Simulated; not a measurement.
**Surface energy of some transition metals**

Method: PBE (plane waves, PAW). References are experimental estimates for an average surface, drawn from surface tensions of the liquid metals and extrapolated to 0 K. The PBE values are averages over crystal faces, from unreconstructed 1×1 slabs.

Values in J/m².

```
solid             reference   PBE  error (%)
----------------  ---------  ----  ---------
fcc Ag (average)       1.25     ?          ?
fcc Rh (average)        2.7  2.29      -15.2
fcc Au (average)        1.5  0.84        -44
fcc Pd (average)          2  1.50        -25
bcc V (average)         2.6  2.52       -3.1
bcc Mo (average)        2.9  3.01       +3.8
fcc Pt (average)       2.49  1.75        -30
fcc Cu (average)       1.83  1.46        -20
fcc Ir (average)          3  2.70      -10.0
```

Estimate the withheld PBE value.

The errors of the other rows run from -44 % to +3.8 %, with a median of -17.7 %; carried to the reference 1.25 it gives 1.03 J/m². The run gives 0.82 J/m² (-34 %); the row was picked among those where that median comes within half of the row's own error. Over these 9 values the mean error is -19.8 %, the mean absolute error 21 % (median 20 %), and the worst case fcc Au (average) at -44 %; the value is too low in 8 of 9 cases.

None of these references was measured on a cold crystal face. The extrapolation from the melt has an uncertainty of its own, so part of each difference may lie in the reference.

Spin–orbit coupling is left out, also for the solids with elements from indium on (fcc Au, fcc Pt, fcc Ir); its size isn't shown.

Differences are worked out from the printed values.

Each level is taken at its own relaxed cell. The program's density-functional and Hartree–Fock values are scalar-relativistic unless marked +SOC, with PAW data made under PBE.

Not in this set, of the transition metals with a reference value in our tables and a result at some level: 4 for a reference of another kind, counted apart (bcc Fe, bcc Nb, fcc Ni, bcc Ta); 1 for sources at odds (bcc W). These can be a level's worst cases. Values held back for tests aren't counted. Layered and molecular crystals are counted apart. The metals Ce to Yb are counted apart.

References as tabulated in Patra et al. (2017), arXiv:1702.08515; Mehl and Papaconstantopoulos (1996), arXiv:mtrl-th/9602003.
